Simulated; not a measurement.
Task: CeO2 (fluorite, Fm-3m) is relaxed with PBE in a plane-wave PAW code. What lattice parameters of the conventional cell result?

Result: a = 5.464 Å.

Task: Is it a metal or does it have a gap at this level?

Result: A gap of 1.89 eV, indirect.

Measured, for comparison: a (Å) 5.391 [0 K or low temperature; 0 K; as given in arXiv:2411.06536] against 5.464. The calculation is for a static lattice.

The cell was relaxed with PBE under the symmetry of its start. The run is not spin-polarised. The 4f shell is in the valence. No Hubbard U is applied. Spin–orbit coupling is left out wherever it is not named.

Potentials: the later of the program's two PAW sets.
